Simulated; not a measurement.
Sb$_{3}$Rh:
```
Sb3Rh
1.0
   -4.62391     4.62391     4.62391
    4.62391    -4.62391     4.62391
    4.62391     4.62391    -4.62391
Rh Sb
4 12
Direct
  0.50000   0.50000   0.50000
  0.00000   0.00000   0.50000
  0.50000   0.00000   0.00000
  0.00000   0.50000   0.00000
  0.49463   0.15505   0.33958
  0.81547   0.15505   0.66042
  0.50537   0.84495   0.66042
  0.18453   0.84495   0.33958
  0.33958   0.49463   0.15505
  0.66042   0.81547   0.15505
  0.66042   0.50537   0.84495
  0.33958   0.18453   0.84495
  0.15505   0.33958   0.49463
  0.15505   0.66042   0.81547
  0.84495   0.66042   0.50537
  0.84495   0.33958   0.18453
```

Relaxed with PBEsol. Special points in fractions of this cell's reciprocal vectors: Γ (0.000, 0.000, 0.000); H (0.500, -0.500, 0.500); N (0.000, 0.000, 0.500); P (0.250, 0.250, 0.250).

**Question.** List the band energies nearest the Fermi level at these points for plane-wave PAW PBEsol.

**Answer.** In eV from the Fermi level; about four levels below and three above (degenerate sets whole), none deeper than 8.9 eV; points with the same levels are listed once.

| k | below | above |
|---|---|---|
| Γ | -1.49 -1.49 -1.39 -1.19 -1.19 | 0.02 0.02 0.02 |
| H | -2.20 -2.20 -2.20 -1.73 -1.73 -1.73 | 0.36 0.36 0.36 |
| N | -1.13 -1.05 -1.03 -0.98 | 0.57 0.64 1.00 |
| P | -1.15 -1.15 -1.15 -0.65 | 0.49 1.27 1.27 1.27 |

Space group Im-3. The workflow started from an entry of the Crystallography Open Database (COD). Whether it is the stable phase at ambient conditions was not checked. The PBEsol relaxation kept the symmetry of its start; its stability against distortions is not shown here. No spin polarisation was allowed. The measured gap is 0.80 eV (temperature not stated; as given in Sangtae Kim, Miso Lee, Changho Hong et al., Scientific Data (2020), doi:10.1038/s41597-020-00723-8), which this level misses. The Fermi level of a semimetal is unsure by some 0.05 eV on such meshes. Spin–orbit coupling is left out wherever it is not named.

Potentials: the later of the program's two PAW sets.
